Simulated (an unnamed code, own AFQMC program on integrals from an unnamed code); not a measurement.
# AlNH (doublet): AFQMC on the coupled-cluster ladder at angle Al1–N2–H3 = 136.6°, cc-pVDZ

How near does AFQMC come to the top of the ladder for AlNH (doublet)?

Method: cc-pVDZ, frozen cores; program: unnamed code, Gaussian basis, and an in-house AFQMC program on its integrals; all values are calculated.

The runs, in order: PBE (unrestricted); r2SCAN (unrestricted); PBE0 (unrestricted); B3LYP (unrestricted); wB97M-V (unrestricted); B2PLYP (unrestricted); CCSD(T) on ROHF; CCSDT(Q) on ROHF; Phaseless AFQMC, CISD trial on ROHF; Phaseless AFQMC, single-determinant trial on ROHF; Free-projection AFQMC, CISD trial on ROHF; Phaseless AFQMC, CISD trial on ROHF; CCSD(T) on UHF; CCSDT(Q) on UHF; Phaseless AFQMC, CISD trial on UHF; Phaseless AFQMC, single-determinant trial on UHF.

10 further runs of the same task are left out: 10 that didn't finish.

### 1 The system

The geometry derives from a PBE0/def2-TZVP stationary point (not a proven minimum). One angle is set to the value named; bond lengths are kept.

3 atoms, charge 0, spin multiplicity 2.

Atoms are counted from 1 here; the program's logs count them from 0.

Bond lengths: Al1–N2 1.737 Å, N2–H3 1.016 Å. Angles: Al1–N2–H3 136.6°.

### 2 PBE (unrestricted)

The input, in.yaml:

```yaml
crystal:
  periodic: [false, false, false]
  atoms:
    - {symbol: Al, position_ang: [0.000000, 0.001957, 0.639111]}
    - {symbol: N, position_ang: [0.000000, -0.048922, -1.097570]}
    - {symbol: H, position_ang: [0.000000, 0.627439, -1.856117]}
basis:
  gaussian: {orbitals: cc-pVDZ}
magnetization: {spin_polarized: true, initial_magnetization: 1}
hamiltonian: {xc: {name: PBE}}
output: {orbitals: {seedname: orbitals}}
```

The run is started by

```bash
dft run in.yaml --threads 1 --pin off --events-out ev --progress --plain --max-ram 1382MiB
```

Output:

```text
Functional definition: PBE
  name "PBE"
  cite "Perdew, Burke & Ernzerhof, Phys. Rev. Lett. 77, 3865 (1996) doi:10.1103/PhysRevLett.77.3865"
  parent pbe
  parameter kappa = 0.804
  parameter beta = 0.06672455060314922
  exchange = pbe_x(kappa = kappa, mu = beta*pi^2/3)
  correlation = pbe_c(beta = beta)
362 factors; integrals over basis functions are off by at most 1.2e-3 eV
mean field evaluation 1: about -8078.4633 eV, gradient 5.7e1 eV
mean field evaluation 2: about -7926.7081 eV, gradient 1.1e2 eV
mean field evaluation 4: about -8081.3096 eV, gradient 4.5e1 eV
mean field evaluation 8: about -8095.6788 eV, gradient 4.8e-1 eV
mean field evaluation 16: about -8095.6790 eV, gradient 3.0e-4 eV
mean field evaluation 32: about -8095.2031 eV, gradient 1.4e-4 eV
mean field -8095.67897386 eV, -297.5107148410 hartree, gradient 5.4e-6 eV, S^2 0.769557; 4 other end points of the search recorded, 0 dependent functions left out
reference -8095.67900279 eV, -297.5107159043 hartree; 11, 10 occupied and 26, 27 virtual orbitals, 362 factors
Total energy: -8095.67900279 eV, -297.5107159043 hartree
```

Wall time 1.8 s (1 thread of Intel Xeon Platinum 8259CL at 2.50GHz (Skylake/Cascade Lake), shared host).

From the report: ⟨S²⟩ of the determinant 0.770 (pure doublet: 0.75).

### 3 r2SCAN (unrestricted)

in.yaml: that of step 2 with these lines changed.

```diff
@@ -9,3 +9,2 @@
 magnetization: {spin_polarized: true, initial_magnetization: 1}
-hamiltonian: {xc: {name: PBE}}
-output: {orbitals: {seedname: orbitals}}
+hamiltonian: {xc: {name: r2SCAN}}
```

Launched as before.

Output, shortened:

```text
Functional definition: r2SCAN
  name "r2SCAN"
  cite "Furness, Kaplan, Ning, Perdew & Sun, J. Phys. Chem. Lett. 11, 8208 (2020) doi:10.1021/acs.jpclett.0c02405"
  cite "Furness, Kaplan, Ning, Perdew & Sun, J. Phys. Chem. Lett. 11, 9248 (2020) doi:10.1021/acs.jpclett.0c03077"
  parent r2scan
[...]
362 factors; integrals over basis functions are off by at most 1.2e-3 eV
[...]
mean field -8099.53623753 eV, -297.6524666662 hartree, gradient 1.5e-6 eV, S^2 0.810224; 7 other end points of the search recorded, 0 dependent functions left out
reference -8099.53624962 eV, -297.6524671106 hartree; 11, 10 occupied and 26, 27 virtual orbitals, 362 factors
Total energy: -8099.53624962 eV, -297.6524671106 hartree
```

Wall time 4.7 s (1 thread of Intel Xeon Platinum 8259CL at 2.50GHz (Skylake/Cascade Lake), shared host).

From the report: ⟨S²⟩ of the determinant 0.810 (pure doublet: 0.75).

### 4 PBE0 (unrestricted)

in.yaml: that of step 3 with these lines changed.

```diff
@@ -9,2 +9,3 @@
 magnetization: {spin_polarized: true, initial_magnetization: 1}
-hamiltonian: {xc: {name: r2SCAN}}
+hamiltonian: {xc: {name: PBE0}}
+output: {orbitals: {seedname: orbitals}}
```

The command is unchanged.

Output, shortened:

```text
Functional definition: PBE0
  name "PBE0"
  cite "Adamo & Barone, J. Chem. Phys. 110, 6158 (1999) doi:10.1063/1.478522"
  cite "Perdew, Burke & Ernzerhof, Phys. Rev. Lett. 77, 3865 (1996) doi:10.1103/PhysRevLett.77.3865"
  parent pbe
[...]
362 factors; integrals over basis functions are off by at most 1.2e-3 eV
[...]
mean field -8096.18765468 eV, -297.5294085162 hartree, gradient 7.5e-6 eV, S^2 0.800528; 3 other end points of the search recorded, 0 dependent functions left out
reference -8096.18767656 eV, -297.5294093204 hartree; 11, 10 occupied and 26, 27 virtual orbitals, 362 factors
Total energy: -8096.18767656 eV, -297.5294093204 hartree
```

Run time: 1.9 s. Hardware: 1 thread of Intel Xeon Platinum 8259CL at 2.50GHz (Skylake/Cascade Lake), shared host.

From the report: ⟨S²⟩ of the determinant 0.801 (pure doublet: 0.75).

### 5 B3LYP (unrestricted)

in.yaml: that of step 4 with these lines changed.

```diff
@@ -9,3 +9,2 @@
 magnetization: {spin_polarized: true, initial_magnetization: 1}
-hamiltonian: {xc: {name: PBE0}}
-output: {orbitals: {seedname: orbitals}}
+hamiltonian: {xc: {name: B3LYP}}
```

The command is unchanged.

Output, shortened:

```text
Functional definition: B3LYP
  name "B3LYP"
  cite "Stephens, Devlin, Chabalowski & Frisch, J. Phys. Chem. 98, 11623 (1994) doi:10.1021/j100096a001"
  cite "Becke, Phys. Rev. A 38, 3098 (1988) doi:10.1103/PhysRevA.38.3098"
  cite "Lee, Yang & Parr, Phys. Rev. B 37, 785 (1988) doi:10.1103/PhysRevB.37.785"
  cite "Vosko, Wilk & Nusair, Can. J. Phys. 58, 1200 (1980) doi:10.1139/p80-159"
[...]
362 factors; integrals over basis functions are off by at most 1.2e-3 eV
[...]
mean field -8101.70503206 eV, -297.7321683952 hartree, gradient 8.9e-6 eV, S^2 0.781694; 3 other end points of the search recorded, 0 dependent functions left out
reference -8101.70520996 eV, -297.7321749329 hartree; 11, 10 occupied and 26, 27 virtual orbitals, 362 factors
Total energy: -8101.70520996 eV, -297.7321749329 hartree
```

Run time: 1.9 s. Hardware: 1 thread of Intel Xeon Platinum 8259CL at 2.50GHz (Skylake/Cascade Lake), shared host.

From the report: ⟨S²⟩ of the determinant 0.782 (pure doublet: 0.75).

### 6 wB97M-V (unrestricted)

in.yaml: that of step 5 with these lines changed.

```diff
@@ -9,2 +9,3 @@
 magnetization: {spin_polarized: true, initial_magnetization: 1}
-hamiltonian: {xc: {name: B3LYP}}
+hamiltonian: {xc: {name: wB97M-V}}
+output: {orbitals: {seedname: orbitals}}
```

Same command.

Output, shortened:

```text
Functional definition: wB97M-V
  name "wB97M-V"
  cite "Mardirossian & Head-Gordon, J. Chem. Phys. 144, 214110 (2016) doi:10.1063/1.4952647"
  cite "Becke, J. Chem. Phys. 107, 8554 (1997) doi:10.1063/1.475007"
  cite "Vydrov & Van Voorhis, J. Chem. Phys. 133, 244103 (2010) doi:10.1063/1.3521275"
  # Of w^i u^j: cxij and so on, Table III.
[...]
  gx(w, u) = 1 - cx + cx01*u + cx10*w
  gss(w, u) = css00 + css04*u^4 + css10*w + css20*w^2 + css43*w^4*u^3
  gos(w, u) = cos00 + cos10*w + (cos20 + cos21*u)*w^2 + (cos60 + cos61*u)*w^6
[...]
      + integral(e_c_pw_mod_opposite_spin*gos(b97_w_opposite, b97_u_opposite)) + vv10(b, c)
362 factors; integrals over basis functions are off by at most 1.2e-3 eV
116 factors; integrals over basis functions are off by at most 2.0e-5 eV
[...]
mean field -8100.13677964 eV, -297.6745361818 hartree, gradient 8.9e-6 eV, S^2 0.772095; 3 other end points of the search recorded, 0 dependent functions left out
reference -8100.13681376 eV, -297.6745374356 hartree; 11, 10 occupied and 26, 27 virtual orbitals, 362 factors
Total energy: -8100.13681376 eV, -297.6745374356 hartree
```

It took 7.5 s on 1 thread of Intel Xeon Platinum 8259CL at 2.50GHz (Skylake/Cascade Lake), shared host.

From the report: ⟨S²⟩ of the determinant 0.772 (pure doublet: 0.75).

### 7 B2PLYP (unrestricted)

in.yaml: that of step 6 with these lines changed.

```diff
@@ -9,3 +9,3 @@
 magnetization: {spin_polarized: true, initial_magnetization: 1}
-hamiltonian: {xc: {name: wB97M-V}}
-output: {orbitals: {seedname: orbitals}}
+hamiltonian: {xc: {name: B2PLYP}}
+correlation: {electrons: outside_noble_gas}
```

Same command.

Output, shortened:

```text
Functional definition: B2PLYP
  name "B2PLYP"
  cite "Grimme, J. Chem. Phys. 124, 034108 (2006) doi:10.1063/1.2148954"
  cite "Becke, Phys. Rev. A 38, 3098 (1988) doi:10.1103/PhysRevA.38.3098"
  cite "Lee, Yang & Parr, Phys. Rev. B 37, 785 (1988) doi:10.1103/PhysRevB.37.785"
[...]
362 factors; integrals over basis functions are off by at most 1.2e-3 eV
[...]
mean field -8094.60317880 eV, -297.4711801018 hartree, gradient 3.6e-6 eV, S^2 0.821363; 5 other end points of the search recorded, 0 dependent functions left out
6 core orbitals not correlated: weight in the atoms' cores, before any rotation towards them, 1.000 or more for the frozen orbitals, at most 0.000 for the correlated occupied ones
reference -8094.60329177 eV, -297.4711842532 hartree; 5, 4 occupied and 26, 27 virtual orbitals, 362 factors
second order -6.47666063 eV of doubles, -0.00000000 eV of singles
Total energy: -8096.35199014 eV, -297.5354477330 hartree
```

It took 5.5 s on 1 thread of Intel Xeon Platinum 8259CL at 2.50GHz (Skylake/Cascade Lake), shared host.

From the report: ⟨S²⟩ of the determinant 0.821 (pure doublet: 0.75).

### 8 CCSD(T) on ROHF

in.yaml: that of step 7 with these lines changed.

```diff
@@ -8,4 +8,3 @@
   gaussian: {orbitals: cc-pVDZ}
-magnetization: {spin_polarized: true, initial_magnetization: 1}
-hamiltonian: {xc: {name: B2PLYP}}
-correlation: {electrons: outside_noble_gas}
+magnetization: {spin_polarized: false, initial_magnetization: 1}
+correlation: {method: ccsd_t, electrons: outside_noble_gas, hamiltonian_folder: ham}
```

The command is unchanged.

Output, shortened:

```text
Functional definition: HF
  name "HF"
  cite "Fock, Z. Phys. 61, 126 (1930) doi:10.1007/BF01340294"
  parent pbe
[...]
362 factors; integrals over basis functions are off by at most 1.2e-3 eV
[...]
mean field -8078.98805704 eV, -296.8973349613 hartree, gradient 4.6e-7 eV, S^2 0.750000; 13 other end points of the search recorded, 0 dependent functions left out
[...]
determinant -8078.98805704 eV, -296.8973349613 hartree, with singles and doubles -8084.70052919 eV, -297.1072644407 hartree
determinant -8078.86466306 eV, -296.8928003161 hartree, with singles and doubles -8084.80551863 eV, -297.1111227315 hartree
determinant -8073.64549079 eV, -296.7009992732 hartree, with singles and doubles -8080.78823532 eV, -296.9634902930 hartree
determinant -8078.98805704 eV, -296.8973349613 hartree, with singles and doubles -8084.70115938 eV, -297.1072876001 hartree
determinant -8078.86466306 eV, -296.8928003161 hartree, with singles and doubles -8084.84401331 eV, -297.1125373850 hartree
[...]
6 core orbitals not correlated: weight in the atoms' cores, before any rotation towards them, 1.000 or more for the frozen orbitals, at most 0.000 for the correlated occupied ones
reference -8078.86466306 eV, -296.8928003161 hartree; 5, 4 occupied and 26, 27 virtual orbitals, 362 factors
second order -4.98651084 eV of doubles, -0.07685075 eV of singles
cycle   1  -5.97934881 eV  change    1.4e-6 eV  update   2.5e-6
perturbative correction -0.20020409 eV, -0.0073573645 hartree
Total energy: -8085.04421596 eV, -297.1198946966 hartree
```

It took 7 s on 1 thread of Intel Xeon Platinum 8259CL at 2.50GHz (Skylake/Cascade Lake), shared host.

From the report: correlation -6.1796 eV; T1 0.092; largest double amplitude 0.09.

This run also writes the integrals to the folder ham.

### 9 CCSDT(Q) on ROHF

in.yaml: that of step 8 with these lines changed.

```diff
@@ -9,2 +9,2 @@
 magnetization: {spin_polarized: false, initial_magnetization: 1}
-correlation: {method: ccsd_t, electrons: outside_noble_gas, hamiltonian_folder: ham}
+correlation: {method: ccsdt_q, electrons: outside_noble_gas}
```

Same command.

Output, shortened:

```text
Functional definition: HF
  name "HF"
  cite "Fock, Z. Phys. 61, 126 (1930) doi:10.1007/BF01340294"
  parent pbe
[...]
684 factors; integrals over basis functions are off by at most 1.8e-7 eV
[...]
mean field -8078.98813580 eV, -296.8973378558 hartree, gradient 4.6e-7 eV, S^2 0.750000; 13 other end points of the search recorded, 0 dependent functions left out
[...]
determinant -8078.98813580 eV, -296.8973378558 hartree, with singles and doubles -8084.70061492 eV, -297.1072675912 hartree
determinant -8078.86474163 eV, -296.8928032037 hartree, with singles and doubles -8084.80560242 eV, -297.1111258109 hartree
determinant -8073.64558617 eV, -296.7010027783 hartree, with singles and doubles -8080.78832067 eV, -296.9634934297 hartree
determinant -8078.98813580 eV, -296.8973378558 hartree, with singles and doubles -8084.70124530 eV, -297.1072907573 hartree
determinant -8078.86474163 eV, -296.8928032037 hartree, with singles and doubles -8084.84409620 eV, -297.1125404312 hartree
[...]
6 core orbitals not correlated: weight in the atoms' cores, before any rotation towards them, 1.000 or more for the frozen orbitals, at most 0.000 for the correlated occupied ones
reference -8078.86474163 eV, -296.8928032037 hartree; 5, 4 occupied and 26, 27 virtual orbitals, 684 factors
second order -4.98653315 eV of doubles, -0.07685065 eV of singles
cycle   1  -5.52501855 eV  change   -4.6e-1 eV  update   9.6e-2
[...]
cycle  25  -6.24369461 eV  change   -5.5e-7 eV  update   5.7e-7
perturbative correction -0.03061530 eV, -0.0011250916 hartree
Total energy: -8085.13905155 eV, -297.1233798403 hartree
```

Wall time 23 s (1 thread of Intel Xeon Platinum 8259CL at 2.50GHz (Skylake/Cascade Lake), shared host); peak memory 0.27 GiB.

From the report: correlation -6.2743 eV; T1 0.113; largest double amplitude 0.12.

### 10 Phaseless AFQMC, CISD trial on ROHF

It reads the integrals that the CCSD(T) run on this determinant wrote.

The run is started by

```bash
afqmc ham --method phaseless --trial cisd --walkers 60 --populations 1 --least-time 40 --time-step 0.005 --steps-per-block 50 --equilibration-blocks 28 --max-blocks 300 --target-error 0.00036 --factor-cut 1e-05 --start spin_pure --seed 8933 --release-times 0.24,0.51,0.99,1.62,2.4 --release-step 0.03 --release-every 4 --taylor-order 6
```

Output:

```text
orbitals 31  electrons 5 4  factors 226 of 362
reference energy -296.89280032 Eh
CCSD correlation -0.21973684 Eh in 17 cycles, weight of the determinant in the CISD state 0.7515
energy of the start -297.112537 Eh
 block  time / (1/Eh)  mean weight  energy / Eh
     1     0.250  1.0026  -297.110001
     2     0.500  0.9987  -297.112440
     3     0.750  1.0016  -297.111886
     4     1.000  1.0016  -297.113437
     5     1.250  1.0017  -297.113111
     6     1.500  1.0027  -297.118302
     7     1.750  0.9992  -297.118549
     8     2.000  0.9999  -297.118010
     9     2.250  0.9987  -297.117996
    10     2.500  0.9997  -297.118778
    17     4.250  1.0010  -297.125009
    25     6.250  1.0002  -297.114412
    33     8.250  0.9981  -297.122625
    41    10.250  1.0018  -297.118640
    49    12.250  1.0004  -297.113180
    57    14.250  0.9990  -297.117812
    65    16.250  1.0005  -297.130705
    73    18.250  0.9992  -297.107701
    81    20.250  0.9964  -297.117872
    89    22.250  1.0016  -297.114239
    97    24.250  1.0001  -297.126816
   105    26.250  1.0003  -297.128082
   113    28.250  1.0000  -297.118001
   121    30.250  1.0014  -297.137470
   129    32.250  0.9995  -297.114960
   137    34.250  1.0000  -297.117193
   145    36.250  1.0000  -297.138002
   153    38.250  1.0010  -297.110756
   161    40.250  1.0000  -297.124172
   169    42.250  1.0014  -297.107817
   177    44.250  0.9980  -297.134756
   185    46.250  1.0011  -297.114425
   193    48.250  1.0006  -297.114220
   201    50.250  0.9996  -297.109855
   209    52.250  0.9998  -297.116534
   217    54.250  0.9976  -297.118537
   225    56.250  1.0003  -297.124016
   233    58.250  1.0005  -297.124521
   241    60.250  0.9994  -297.107158
   249    62.250  1.0023  -297.122841
   257    64.250  1.0007  -297.106594
   265    66.250  0.9996  -297.125338
   273    68.250  1.0006  -297.121779
   281    70.250  0.9989  -297.115667
   289    72.250  1.0016  -297.118345
   297    74.250  1.0027  -297.123195
   305    76.250  0.9984  -297.116406
   313    78.250  1.0016  -297.120812
   321    80.250  1.0003  -297.122124
blocks merged  error / Eh  count
     1  0.000438  300
     2  0.000537  150
     4  0.000623  75
     8  0.000659  37
    16  0.000700  18
    32  0.000556  9
released: time / (1/Eh)  energy / Eh  error  mean overlap
  0.24  -297.120757  0.000880  1.0036
  0.51  -297.121734  0.000832  0.9947
  0.99  -297.123292  0.000848  0.9915
  1.62  -297.123220  0.000884  0.9825
  2.40  -297.122890  0.001179  0.9910
energy -297.119574 +/- 0.000700 Eh
```

Energy -8085.0355 ± 0.0190 eV. Caveats: constraint bias not in the error; error above the target.

### 11 Phaseless AFQMC, single-determinant trial on ROHF

It reads the integrals that the CCSD(T) run on this determinant wrote.

The run is started by

```bash
afqmc ham --method phaseless --trial hf --walkers 120 --populations 1 --least-time 40 --time-step 0.005 --steps-per-block 20 --equilibration-blocks 112 --max-blocks 600 --target-error 0.00108 --factor-cut 1e-05 --start spin_pure --seed 8069 --taylor-order 6
```

Output:

```text
orbitals 31  electrons 5 4  factors 226 of 362
reference energy -296.89280032 Eh
CCSD correlation -0.21973684 Eh in 17 cycles, weight of the determinant in the CISD state 0.7515
energy of the start -296.892801 Eh
 block  time / (1/Eh)  mean weight  energy / Eh
     1     0.100  1.0008  -296.945337
     2     0.200  0.9998  -296.981259
     3     0.300  1.0015  -297.000329
     4     0.400  1.0023  -297.018063
     5     0.500  1.0023  -297.024864
     6     0.600  1.0007  -297.041235
     7     0.700  1.0017  -297.057124
     8     0.800  0.9986  -297.042913
     9     0.900  1.0013  -297.050161
    10     1.000  1.0007  -297.056233
    18     1.800  1.0005  -297.087366
    35     3.500  1.0015  -297.096645
    52     5.200  0.9997  -297.124516
    69     6.900  1.0007  -297.119822
    86     8.600  0.9993  -297.123899
   103    10.300  0.9994  -297.101279
   120    12.000  0.9990  -297.110609
   137    13.700  1.0011  -297.115561
   154    15.400  0.9986  -297.141805
   171    17.100  0.9991  -297.113767
   188    18.800  1.0009  -297.106028
   205    20.500  1.0009  -297.140287
   222    22.200  0.9998  -297.117512
   239    23.900  0.9989  -297.081092
   256    25.600  0.9947  -297.083877
   273    27.300  0.9994  -297.128371
   290    29.000  1.0004  -297.133788
   307    30.700  1.0002  -297.154658
   324    32.400  1.0027  -297.142199
   341    34.100  1.0006  -297.138058
   358    35.800  1.0017  -297.087123
   375    37.500  1.0004  -297.104065
   392    39.200  1.0020  -297.105527
   409    40.900  1.0003  -297.153970
   426    42.600  1.0032  -297.112924
   443    44.300  1.0004  -297.132201
   460    46.000  1.0013  -297.100279
   477    47.700  0.9993  -297.125718
   494    49.400  0.9992  -297.099513
   511    51.100  0.9984  -297.119173
   528    52.800  1.0003  -297.110602
   545    54.500  0.9999  -297.111019
   562    56.200  1.0000  -297.096639
   579    57.900  1.0012  -297.110485
   596    59.600  1.0016  -297.104020
   613    61.300  1.0016  -297.116666
   630    63.000  1.0012  -297.110816
   647    64.700  1.0012  -297.129441
   664    66.400  0.9999  -297.157780
   681    68.100  0.9993  -297.121093
   698    69.800  1.0003  -297.122883
blocks merged  error / Eh  count
     1  0.000703  600
     2  0.000898  300
     4  0.001135  150
     8  0.001365  75
    16  0.001269  37
    32  0.001321  18
    64  0.001278  9
energy -297.115759 +/- 0.001321 Eh
```

Energy -8084.9317 ± 0.0359 eV. Caveats: constraint bias not in the error.

### 12 Free-projection AFQMC, CISD trial on ROHF

It reads the integrals that the CCSD(T) run on this determinant wrote.

The run is started by

```bash
afqmc ham --method free --trial cisd --walkers 60 --time-step 0.03 --max-blocks 80 --target-error 0.00036 --factor-cut 1e-05 --seed 1424 --times 0,0.3,0.6,1.2,1.8,2.4,3.6,4.8,6 --taylor-order 8
```

Output:

```text
orbitals 31  electrons 5 4  factors 226 of 362
reference energy -296.89280032 Eh
CCSD correlation -0.21973684 Eh in 17 cycles, weight of the determinant in the CISD state 0.7515
repeat  energy at the last time / Eh  error
    10  -297.121666  0.003296
    20  -297.121977  0.002813
    30  -297.123803  0.002392
    40  -297.125585  0.002540
    50  -297.125344  0.002208
    60  -297.125100  0.002098
    70  -297.124269  0.001841
    80  -297.123522  0.001631
time / (1/Eh)  energy / Eh  error  mean overlap
  0.00  -297.111900  0.000431  1.3282
  0.30  -297.116994  0.000513  1.3281
  0.60  -297.119137  0.000479  1.3219
  1.20  -297.121122  0.000529  1.3181
  1.80  -297.121694  0.000768  1.3164
  2.40  -297.121683  0.000778  1.2992
  3.60  -297.121639  0.001201  1.3516
  4.80  -297.120860  0.001386  1.3097
  6.00  -297.123522  0.001631  1.2769
energy -297.123522 +/- 0.001631 Eh
```

Energy -8085.1429 ± 0.0444 eV. The run doesn't count as converged. Caveats: remainder of the start not in the error; error above the target.

(Part 1 of 2 ends here.)
